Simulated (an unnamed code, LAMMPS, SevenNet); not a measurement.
# How well does each level of theory give the bulk modulus B0 of fcc Ca?

Reference value: 18.6 GPa (measured, corrected for temperature and zero-point phonon effects, sources range from 15.9 to 18.7; as tabulated in Levämäki et al. (2014), arXiv:1402.3671).

```csv
level (code),value (GPa),cell (Å³/atom),error (%)
Lennard-Jones uff-vdw (LAMMPS),4.4,25.50,-76
SevenNet-l3i5 (SevenNet),15.3,42.26,-17.7
LDA (unnamed code),19.1,38.01,+2.7
PBE (unnamed code),17.4,42.20,-6.5
PBEsol (unnamed code),18.0,40.59,-3.2
rVV10 (unnamed code),18.4,40.64,-1.1
r²SCAN (unnamed code),17.9,43.15,-3.8
r²SCAN+rVV10 (unnamed code),18.2,42.67,-2.2
HSE06 (unnamed code),17.3,43.69,-7.0
```

Leaving aside Lennard-Jones uff-vdw, which can be fitted to such values or carry a doubt: Nearest, and too close to rank with a margin of 14.8 % (twice that across the reference) picked here for doubts on the reference and the settings: rVV10 (-1.1 %), r²SCAN+rVV10 (-2.2 %), LDA (+2.7 %), PBEsol (-3.2 %), r²SCAN (-3.8 %), PBE (-6.5 %), HSE06 (-7.0 %). Farthest from 18.6 GPa: SevenNet-l3i5 (-17.7 %), though against the lowest source, 15.9 GPa, its 15.3 GPa would be the nearest, so this place isn't firm either.

Lennard-Jones uff-vdw: this is a force field's van der Waals term alone, without bonds or charges. Each level is taken at its own relaxed cell. Cutoffs and k meshes differ between the levels. The unnamed code's density-functional and Hartree–Fock values are scalar-relativistic unless marked +SOC, with PAW data made under PBE.

Machine-learned potentials (SevenNet-l3i5) are trained on DFT data, which may include these solids.

Differences are worked out from the printed values.

The unnamed code is an electronic-structure program.
